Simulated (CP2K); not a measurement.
**C2H4S (thiirane) at BLYP-D3(BJ)/DZVP-MOLOPT-SR-GTH (core potential)**

Aim: the vertical singlet–triplet gap of C2H4S (thiirane) at BLYP-D3(BJ)/DZVP-MOLOPT-SR-GTH (core potential), from 2 runs. 

The calculation is run with CP2K 2026.2.

**Experimental background.**

From NIST CCCBDB, for the gas: dipole moment 1.85 D.

The runs below are set against these values where they give the same quantity.

### Step 1. The system as given

C2H4S: 7 atoms, total charge 0, spin state singlet. As SMILES, `C1CS1`. The shape is that of a PBE0-D4/def2-TZVP optimisation.

Bond lengths: C1–C2 1.478 Å, C1–S3 1.802 Å, C2–S3 1.802 Å, C1–H4 1.084 Å, C1–H5 1.084 Å, C2–H6 1.084 Å, C2–H7 1.084 Å. Some angles: C1–C2–S3 65.8°, C2–C1–S3 65.8°, C1–S3–C2 48.4°, C1–C2–H6 118.1°, C1–C2–H7 118.1°, S3–C2–H6 115.4°, S3–C2–H7 115.4°, C2–C1–H4 118.1°, C2–C1–H5 118.1°, S3–C1–H4 115.4°.

### Step 2. The energy at BLYP-D3(BJ)/DZVP-MOLOPT-SR-GTH (core potential)

molecule.xyz reads:

```xyz
7

C     -0.515770     0.123480    -0.520180
C      0.600760    -0.036080     0.435470
S     -0.898110    -0.923600     0.895080
H     -0.448740    -0.388430    -1.473330
H     -1.032050     1.076250    -0.547280
H      0.855300     0.806520     1.068140
H      1.438610    -0.658150     0.142080
```

calc.inp reads:

```
&GLOBAL
  PROJECT_NAME calc
  RUN_TYPE ENERGY
  PRINT_LEVEL MEDIUM
&END GLOBAL
&FORCE_EVAL
  METHOD QS
  &DFT
    BASIS_SET_FILE_NAME BASIS_MOLOPT
    POTENTIAL_FILE_NAME GTH_POTENTIALS
    CHARGE 0
    MULTIPLICITY 1
    &QS
      METHOD GPW
      EPS_DEFAULT 1.0E-10
    &END QS
    &MGRID
      CUTOFF 400
      REL_CUTOFF 50
      NGRIDS 4
    &END MGRID
    &POISSON
      PERIODIC NONE
      POISSON_SOLVER MULTIPOLE
    &END POISSON
    &SCF
      SCF_GUESS ATOMIC
      EPS_SCF 1.0E-06
      MAX_SCF 80
      ADDED_MOS 10
      &DIAGONALIZATION
        ALGORITHM STANDARD
      &END DIAGONALIZATION
      &MIXING
        METHOD DIRECT_P_MIXING
        ALPHA 0.4
      &END MIXING
    &END SCF
    &XC
      &XC_FUNCTIONAL BLYP
      &END XC_FUNCTIONAL
      &VDW_POTENTIAL
        POTENTIAL_TYPE PAIR_POTENTIAL
        &PAIR_POTENTIAL
          TYPE DFTD3(BJ)
          PARAMETER_FILE_NAME dftd3.dat
          REFERENCE_FUNCTIONAL BLYP
          R_CUTOFF 15
        &END PAIR_POTENTIAL
      &END VDW_POTENTIAL
    &END XC
    &PRINT
      &MOMENTS
        PERIODIC F
        REFERENCE COM
        MAX_MOMENT 1
      &END MOMENTS
      &MO ON
        ENERGIES T
        OCCUPATION_NUMBERS T
        NDIGITS 6
        &EACH
          QS_SCF 0
        &END EACH
        ADD_LAST NUMERIC
      &END MO
      &HIRSHFELD OFF
      &END HIRSHFELD
    &END PRINT
  &END DFT
  &SUBSYS
    &CELL
      ABC [angstrom] 9.5 9 9.5
      PERIODIC NONE
    &END CELL
    &TOPOLOGY
      COORD_FILE_NAME molecule.xyz
      COORD_FILE_FORMAT XYZ
      &CENTER_COORDINATES
      &END CENTER_COORDINATES
    &END TOPOLOGY
    &KIND C
      BASIS_SET DZVP-MOLOPT-SR-GTH-q4
      POTENTIAL GTH-BLYP-q4
    &END KIND
    &KIND S
      BASIS_SET DZVP-MOLOPT-SR-GTH-q6
      POTENTIAL GTH-BLYP-q6
    &END KIND
    &KIND H
      BASIS_SET DZVP-MOLOPT-SR-GTH-q1
      POTENTIAL GTH-BLYP-q1
    &END KIND
  &END SUBSYS
&END FORCE_EVAL
```

Command:

```bash
$ OMP_NUM_THREADS=1 cp2k.psmp -i calc.inp -o calc.out
```

Log:

```text
CP2K| version string:                                       CP2K version 2026.2
[...]
 GLOBAL| Method name                                                        CP2K
[...]
 GLOBAL| Run type                                                         ENERGY
[...]
 DFT| Spin restricted Kohn-Sham (RKS) calculation                            RKS
 DFT| Multiplicity                                                             1
[...]
 DFT| Charge                                                                   0
[...]
 FUNCTIONAL| BECKE88:
 FUNCTIONAL| LYP:
[...]
 QS| Method:                                                                 GPW
[...]
 QS| Density cutoff [a.u.]:                                                200.0
[...]
 QS| Relative density cutoff [a.u.]:                                        25.0
[...]
                             - Atoms:                                          7
[...]
                             - Spherical basis functions:                     59
[...]
 Number of electrons:                                                         18
[...]
     1 P_Mix/Diag. 0.40E+00    0.7     0.88108571       -23.2738917738 -2.33E+01
[...]
    13 DIIS/Diag.  0.83E-06    0.7     0.00000089       -23.8374877080 -4.20E-12
  *** SCF run converged in    13 steps ***
[...]
  Overlap energy of the core charge distribution:               0.00000146853314
  Self energy of the core charge distribution:                -56.52342753157040
  Core Hamiltonian energy:                                     15.94070252201355
  Hartree energy:                                              23.84920348025624
  Exchange-correlation energy:                                 -7.09424947047626
  Dispersion energy:                                           -0.00971817677504
  Total energy:                                               -23.83748770801877
[...]
                     Mulliken Population Analysis
 #  Atom  Element  Kind  Atomic population                           Net charge
       1     C        1          4.160413                             -0.160413
       2     C        1          4.160629                             -0.160629
       3     S        2          5.940036                              0.059964
       4     H        3          0.934777                              0.065223
       5     H        3          0.934603                              0.065397
       6     H        3          0.934694                              0.065306
       7     H        3          0.934847                              0.065153
 # Total charge                             18.000000                 -0.000000
[...]
  Dipole moment [Debye]
    X=  0.8279297E+00 Y=  0.8596487E+00 Z= -0.8275940E+00  Total=      1.4523688
 ENERGY| Total FORCE_EVAL ( QS ) energy [hartree]            -23.837487708018767
[...]
```

It took 11 s on 1 thread of Arm Neoverse V2, shared host; peak memory 0.75 GiB.

### Step 3. The triplet, same level

molecule.xyz is that of step 2.

mol.inp reads:

```
&global
 project_name mol
 run_type ENERGY
 print_level MEDIUM
&end global

&force_eval
 method QUICKSTEP
 &dft
  basis_set_file_name BASIS_MOLOPT
  potential_file_name GTH_POTENTIALS
  multiplicity 3
  unrestricted_kohn_sham T
  &qs
   method GPW
   eps_default 1.0E-10
  &end qs
  &mgrid
   cutoff 400
   rel_cutoff 50
   ngrids 4
  &end mgrid
  &poisson
   periodic NONE
   poisson_solver MULTIPOLE
  &end poisson
  ! SCF settings
  &scf
   scf_guess ATOMIC
   eps_scf 1.0E-06
   max_scf 30
   &ot
    minimizer DIIS
    preconditioner FULL_ALL
   &end ot
   &outer_scf
    eps_scf 1.0E-06
    max_scf 5
   &end outer_scf
  &end scf
  &xc
   &xc_functional BLYP
   &end xc_functional
   &vdw_potential
    potential_type PAIR_POTENTIAL
    &pair_potential
     type DFTD3(BJ)
     parameter_file_name dftd3.dat
     reference_functional BLYP
     r_cutoff 15
    &end pair_potential
   &end vdw_potential
  &end xc
  ! extra output
  &print
   &moments
    periodic F
    reference COM
    max_moment 1
   &end moments
   &mo_cubes
    nlumo 5
    nhomo -1
    write_cube F
   &end mo_cubes
   &hirshfeld OFF
   &end hirshfeld
  &end print
 &end dft
 &subsys
  ! vacuum box
  &cell
   abc 9.5 9 9.5
   periodic NONE
  &end cell
  &topology
   coord_file_name molecule.xyz
   coord_file_format XYZ
   &center_coordinates
   &end center_coordinates
  &end topology
  &kind C
   basis_set DZVP-MOLOPT-SR-GTH-q4
   potential GTH-BLYP-q4
  &end kind
  &kind S
   basis_set DZVP-MOLOPT-SR-GTH-q6
   potential GTH-BLYP-q6
  &end kind
  &kind H
   basis_set DZVP-MOLOPT-SR-GTH-q1
   potential GTH-BLYP-q1
  &end kind
 &end subsys
&end force_eval
```

Command:

```bash
$ OMP_NUM_THREADS=1 cp2k.psmp -i mol.inp -o mol.out
```

Log (excerpt; [...] marks lines left out):

```text
CP2K| version string:                                       CP2K version 2026.2
[...]
 GLOBAL| Method name                                                        CP2K
[...]
 GLOBAL| Run type                                                         ENERGY
[...]
 DFT| Spin unrestricted (spin-polarized) Kohn-Sham calculation               UKS
 DFT| Multiplicity                                                             3
[...]
 DFT| Charge                                                                   0
[...]
 FUNCTIONAL| BECKE88:
 FUNCTIONAL| LYP:
[...]
 QS| Method:                                                                 GPW
[...]
 QS| Density cutoff [a.u.]:                                                200.0
[...]
 QS| Relative density cutoff [a.u.]:                                        25.0
[...]
                             - Atoms:                                          7
[...]
                             - Spherical basis functions:                     59
[...]
 Number of electrons:                                                         10
[...]
     1 OT DIIS     0.15E+00    1.3     0.08980494       -22.2471108055 -2.22E+01
[...]
    30 OT DIIS     0.15E+00    1.4     0.00000098       -23.6724085180 -7.65E-10
  *** SCF run converged in    30 steps ***
[...]
  Overlap energy of the core charge distribution:               0.00000146853314
  Self energy of the core charge distribution:                -56.52342753157040
  Core Hamiltonian energy:                                     16.20342387345598
  Hartree energy:                                              23.79339205202003
  Exchange-correlation energy:                                 -7.13608020367393
  Dispersion energy:                                           -0.00971817677504
  Total energy:                                               -23.67240851801023
[...]
                     Mulliken Population Analysis
 #  Atom  Element  Kind  Atomic population (alpha,beta) Net charge  Spin moment
       1     C        1         2.258660     1.963785    -0.222445     0.294875
       2     C        1         2.258422     1.963767    -0.222189     0.294655
       3     S        2         3.567301     2.229929     0.202770     1.337372
[...]
  Dipole moment [Debye]
    X=  0.3473428E+00 Y=  0.3523532E+00 Z= -0.3436073E+00  Total=      0.6023834
[...]
 HOMO - LUMO gap [eV] :    2.048411
 ENERGY| Total FORCE_EVAL ( QS ) energy [hartree]            -23.672408518010226
[...]
```

It took 44 s on 1 thread of Arm Neoverse V2, shared host; peak memory 0.95 GiB.

### Step 4. Outcome

Level: BLYP-D3(BJ)/DZVP-MOLOPT-SR-GTH (core potential).

| quantity | value |
| --- | --- |
| singlet: total energy | -23.83749 Eh |
| singlet: dipole moment | 1.45 D |
| singlet: HOMO energy | -4.83 eV |
| singlet: LUMO energy | -0.18 eV |
| singlet: HOMO–LUMO gap | 4.65 eV |
| singlet: dispersion energy | -25.52 kJ/mol |
| triplet: total energy | -23.67241 Eh |
| triplet: dipole moment | 0.60 D |
| triplet: HOMO energy (highest over α and β) | -0.60 eV |
| triplet: dispersion energy | -25.52 kJ/mol |
| triplet: ⟨S²⟩ | 2.005 |
| vertical energy of the triplet above the singlet | 4.492 eV |

At this shape the triplet lies 4.49 eV (104 kcal/mol) above the singlet. At BLYP-D3(BJ)/DZVP-MOLOPT-SR-GTH: Experiment gives 1.85 D for the dipole moment (NIST CCCBDB), so the computed value is 0.40 D (21 %) too low.
